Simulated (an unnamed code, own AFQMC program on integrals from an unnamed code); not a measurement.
# SiN (doublet): quantum Monte Carlo beside coupled cluster, cc-pVTZ, part 2 of 2

unnamed code, Gaussian basis, and an in-house AFQMC program on its integrals; all values are calculated; cc-pVTZ, frozen cores. Earlier steps stand in the parts before.

### Step 9. CCSDT(Q) on UHF

The input, in.yaml:

```yaml
crystal:
  periodic: [false, false, false]
  atoms:
    - {symbol: Si, position_ang: [0.000000, 0.000000, 0.000000]}
    - {symbol: N, position_ang: [0.000000, 0.000000, 1.563809]}
basis:
  gaussian: {orbitals: cc-pVTZ}
magnetization: {spin_polarized: true, initial_magnetization: 1}
correlation: {method: ccsdt_q, electrons: outside_noble_gas}
```

The run is started by

```console
$ dft run in.yaml --threads 1 --pin off --events-out ev --progress --plain --max-ram 16896MiB --backend cuda --devices 0, --max-vram 18GiB
```

Standard output, shortened:

```text
Functional definition: HF
  name "HF"
  cite "Fock, Z. Phys. 61, 126 (1930) doi:10.1007/BF01340294"
  parent pbe
[...]
748 factors; integrals over basis functions are off by at most 1.9e-7 eV
[...]
mean field -9341.78768807 eV, -343.3043654455 hartree, gradient 2.4e-6 eV, S^2 1.009986; 20 other end points of the search recorded, 0 dependent functions left out
determinant -9341.78768807 eV, -343.3043654455 hartree, with singles and doubles -9349.21042488 eV, -343.5771459920 hartree
determinant -9341.77973122 eV, -343.3040730366 hartree, with singles and doubles -9349.17771059 eV, -343.5759437641 hartree
determinant -9341.70244841 eV, -343.3012329459 hartree, with singles and doubles -9349.37134033 eV, -343.5830595257 hartree
determinant -9341.70141197 eV, -343.3011948571 hartree, with singles and doubles -9349.36621650 eV, -343.5828712283 hartree
[...]
determinant -9341.77973122 eV, -343.3040730366 hartree, with singles and doubles -9349.11618574 eV, -343.5736827675 hartree
determinant -9341.70244841 eV, -343.3012329459 hartree, with singles and doubles -9349.35877407 eV, -343.5825977240 hartree
determinant -9341.70141197 eV, -343.3011948571 hartree, with singles and doubles -9349.35741094 eV, -343.5825476301 hartree
6 core orbitals not correlated: weight in the atoms' cores, before any rotation towards them, 1.000 or more for the frozen orbitals, at most 0.000 for the correlated occupied ones
reference -9341.70244841 eV, -343.3012329459 hartree; 5, 4 occupied and 53, 54 virtual orbitals, 748 factors
second order -6.70215648 eV of doubles, -0.00000000 eV of singles
cycle   1  -6.89910244 eV  change   -2.0e-1 eV  update   1.3e-1
[...]
cycle  24  -8.21294398 eV  change   -3.6e-7 eV  update   5.0e-7
perturbative correction -0.07353345 eV, -0.0027023044 hartree
Total energy: -9349.98892584 eV, -343.6057553746 hartree
```

Wall time 13 s (1 × NVIDIA H100 80GB HBM3 with 1 thread of AMD EPYC 7R13 (Zen 3), shared host); peak host memory 0.88 GiB.

From the report: ⟨S²⟩ of the determinant 1.170 (pure doublet: 0.75); correlation -8.2865 eV; T1 0.090; largest double amplitude 0.10.

### Step 10. Phaseless AFQMC, CISD trial on UHF

It reads the integrals that the CCSD(T) run on this determinant wrote.

The run is started by

```console
$ afqmc ham --method phaseless --trial cisd --walkers 2600 --populations 20 --least-time 60 --time-step 0.005 --steps-per-block 50 --equilibration-blocks 28 --max-blocks 4000 --target-error 0.00018 --factor-cut 1e-05 --start spin_pure --seed 2392 --release-times 0.24,0.51,0.99,1.62,2.4 --release-step 0.03 --release-every 3 --taylor-order 6
```

Standard output:

```text
orbitals 58  electrons 5 4  factors 380 of 389
reference energy -343.30123204 Eh
CCSD correlation -0.28136460 Eh in 15 cycles, weight of the determinant in the CISD state 0.7683
energy of the start -343.556491 Eh
 block  time / (1/Eh)  mean weight  energy / Eh
     1     0.250  1.0002  -343.569981
     2     0.500  0.9998  -343.579053
     3     0.750  0.9999  -343.586098
     4     1.000  0.9999  -343.589998
     5     1.250  0.9998  -343.595690
     6     1.500  1.0003  -343.596726
     7     1.750  0.9998  -343.596954
     8     2.000  1.0002  -343.597028
     9     2.250  0.9999  -343.600019
    10     2.500  1.0001  -343.600209
    13     3.250  1.0000  -343.601144
    19     4.750  0.9996  -343.605127
    25     6.250  0.9999  -343.601284
    31     7.750  1.0001  -343.603589
    37     9.250  1.0000  -343.603863
    43    10.750  0.9995  -343.604952
    49    12.250  0.9998  -343.602530
    55    13.750  1.0002  -343.597295
    61    15.250  1.0002  -343.603224
    67    16.750  1.0001  -343.602837
    73    18.250  1.0000  -343.603217
    79    19.750  1.0003  -343.603715
    85    21.250  0.9999  -343.600382
    91    22.750  1.0000  -343.599692
    97    24.250  1.0001  -343.601591
   103    25.750  1.0003  -343.603906
   109    27.250  0.9998  -343.604237
   115    28.750  0.9998  -343.609105
   121    30.250  0.9999  -343.600530
   127    31.750  0.9993  -343.602649
   133    33.250  1.0001  -343.603857
   139    34.750  1.0000  -343.598895
   145    36.250  0.9999  -343.600205
   151    37.750  1.0004  -343.599349
   157    39.250  0.9998  -343.600364
   163    40.750  1.0007  -343.602687
   169    42.250  1.0000  -343.601495
   175    43.750  0.9999  -343.602754
   181    45.250  1.0003  -343.600994
   187    46.750  1.0000  -343.601008
   193    48.250  1.0005  -343.600518
   199    49.750  0.9997  -343.598959
   205    51.250  1.0003  -343.598895
   211    52.750  0.9994  -343.600968
   217    54.250  1.0000  -343.602530
   223    55.750  1.0007  -343.599385
   229    57.250  0.9999  -343.599735
   235    58.750  0.9995  -343.601592
   241    60.250  1.0001  -343.603438
   247    61.750  1.0000  -343.604818
   253    63.250  1.0006  -343.601555
   259    64.750  0.9999  -343.602886
   265    66.250  1.0001  -343.599755
   271    67.750  1.0000  -343.601875
error from the spread of 20 populations
released: time / (1/Eh)  energy / Eh  error  mean overlap
  0.24  -343.602930  0.000226  0.9988
  0.51  -343.603566  0.000200  0.9952
  0.99  -343.604991  0.000730  0.9913
  1.62  -343.604374  0.000205  0.9928
  2.40  -343.605191  0.000328  0.9882
energy -343.601872 +/- 0.000233 Eh
```

Energy -9349.8833 ± 0.0064 eV. Caveats: constraint bias not in the error.

### Step 11. Phaseless AFQMC, single-determinant trial on UHF

It reads the integrals that the CCSD(T) run on this determinant wrote.

The run is started by

```console
$ afqmc ham --method phaseless --trial hf --walkers 2600 --populations 20 --least-time 40 --time-step 0.005 --steps-per-block 20 --equilibration-blocks 112 --max-blocks 4000 --target-error 0.0009000000000000001 --factor-cut 1e-05 --start spin_pure --seed 2303 --taylor-order 6
```

Standard output:

```text
orbitals 58  electrons 5 4  factors 380 of 389
reference energy -343.30123204 Eh
CCSD correlation -0.28136460 Eh in 15 cycles, weight of the determinant in the CISD state 0.7683
energy of the start -343.312876 Eh
 block  time / (1/Eh)  mean weight  energy / Eh
     1     0.100  1.0012  -343.386534
     2     0.200  1.0018  -343.432323
     3     0.300  1.0020  -343.465639
     4     0.400  1.0014  -343.490704
     5     0.500  1.0012  -343.510570
     6     0.600  1.0009  -343.522731
     7     0.700  1.0013  -343.532140
     8     0.800  1.0010  -343.542603
     9     0.900  1.0005  -343.550666
    10     1.000  1.0004  -343.551321
    15     1.500  1.0003  -343.571897
    29     2.900  1.0002  -343.597475
    43     4.300  0.9997  -343.598277
    57     5.700  1.0001  -343.608134
    71     7.100  0.9996  -343.606379
    85     8.500  0.9998  -343.600895
    99     9.900  0.9998  -343.598466
   113    11.300  1.0006  -343.605073
   127    12.700  1.0001  -343.598577
   141    14.100  1.0002  -343.606827
   155    15.500  0.9995  -343.606057
   169    16.900  1.0001  -343.601218
   183    18.300  1.0003  -343.601702
   197    19.700  0.9996  -343.590948
   211    21.100  0.9998  -343.599214
   225    22.500  1.0000  -343.605426
   239    23.900  1.0005  -343.604798
   253    25.300  0.9998  -343.597759
   267    26.700  0.9997  -343.594882
   281    28.100  0.9990  -343.602893
   295    29.500  0.9999  -343.594776
   309    30.900  0.9993  -343.596949
   323    32.300  1.0004  -343.605118
   337    33.700  0.9997  -343.605625
   351    35.100  1.0002  -343.594210
   365    36.500  0.9998  -343.598526
   379    37.900  1.0002  -343.603148
   393    39.300  0.9996  -343.599275
   407    40.700  0.9995  -343.594676
   421    42.100  1.0005  -343.601877
   435    43.500  1.0001  -343.600155
   449    44.900  0.9998  -343.591803
   463    46.300  1.0000  -343.590258
   477    47.700  1.0003  -343.606329
   491    49.100  1.0000  -343.596619
   505    50.500  1.0001  -343.595344
   519    51.900  0.9997  -343.588834
   533    53.300  0.9995  -343.606799
   547    54.700  1.0006  -343.601593
   561    56.100  0.9996  -343.598515
error from the spread of 20 populations
energy -343.598064 +/- 0.000894 Eh
```

Energy -9349.7796 ± 0.0243 eV. Caveats: constraint bias not in the error.

### Step 12. Free-projection AFQMC, CISD trial on UHF

It reads the integrals that the CCSD(T) run on this determinant wrote.

The run is started by

```console
$ afqmc ham --method free --trial cisd --walkers 2600 --time-step 0.03 --max-blocks 4000 --target-error 0.00036 --factor-cut 1e-05 --seed 5663 --times 0,0.3,0.6,1.2,1.8,2.4,3.6,4.8,6 --taylor-order 8
```

Standard output:

```text
orbitals 58  electrons 5 4  factors 380 of 389
reference energy -343.30123204 Eh
CCSD correlation -0.28136460 Eh in 15 cycles, weight of the determinant in the CISD state 0.7683
repeat  energy at the last time / Eh  error
    10  -343.604235  0.001877
    20  -343.604395  0.001428
    30  -343.604620  0.001088
    40  -343.605029  0.000882
time / (1/Eh)  energy / Eh  error  mean overlap
  0.00  -343.582592  0.000115  1.3016
  0.30  -343.594176  0.000114  1.2990
  0.60  -343.597940  0.000128  1.3013
  1.20  -343.600994  0.000178  1.3126
  1.80  -343.602398  0.000212  1.3180
  2.40  -343.603391  0.000282  1.3261
  3.60  -343.603922  0.000404  1.3415
  4.80  -343.604284  0.000585  1.3681
  6.00  -343.605481  0.000810  1.3713
energy -343.605481 +/- 0.000810 Eh
```

Energy -9349.9815 ± 0.0220 eV. Caveats: remainder of the start not in the error; start is not spin pure; error above the target.

### Step 13. AFQMC on the ladder

On the UHF determinant, counted from CCSDT(Q) (a yardstick, not exact):

```tsv
level	energy (eV)	from CCSDT(Q) (kcal/mol)	statistical error (kcal/mol)
HF	-9341.7024	+191.09	
MP2	-9348.4046	+36.54	
CCSD	-9349.3588	+14.53	
CCSD(T)	-9349.8368	+3.51	
CCSDT(Q)	-9349.9889	0.00	
Phaseless AFQMC, CISD trial, step 0.005, 2600 walkers	-9349.8833	+2.44	0.15
Phaseless AFQMC, single-determinant trial, step 0.005, 2600 walkers	-9349.7796	+4.83	0.56
Free-projection AFQMC, CISD trial, step 0.03, 2600 walkers	-9349.9815	+0.17	0.51
```

The functionals' totals stand on their own zeros and serve differences with other points: PBE -9359.171 eV; r2SCAN -9363.199 eV; PBE0 -9359.537 eV; B3LYP -9365.266 eV; wB97M-V -9363.824 eV; B2PLYP -9360.378 eV.

### Step 14. Summary of results

This closing draws on all 2 parts.

```
                                                      quantity                  value
                                  CCSD(T) on UHF from CCSDT(Q)         +3.51 kcal/mol
              Phaseless AFQMC, CISD trial on UHF from CCSDT(Q)  +2.44 ± 0.15 kcal/mol
Phaseless AFQMC, single-determinant trial on UHF from CCSDT(Q)  +4.83 ± 0.56 kcal/mol
        Free-projection AFQMC, CISD trial on UHF from CCSDT(Q)  +0.17 ± 0.51 kcal/mol
```

In words: On UHF the phaseless walk with the CISD trial lies +2.44 kcal/mol from CCSDT(Q), 17 times its error bar. A single-determinant trial moves the result by +2.39 kcal/mol. Free projection has no constraint; at the last time it gives +0.17 ± 0.51 kcal/mol, and from a start that isn't spin pure other spins can mix in. Error bars are statistical and leave out the constraint, the time step and what remains of the start.
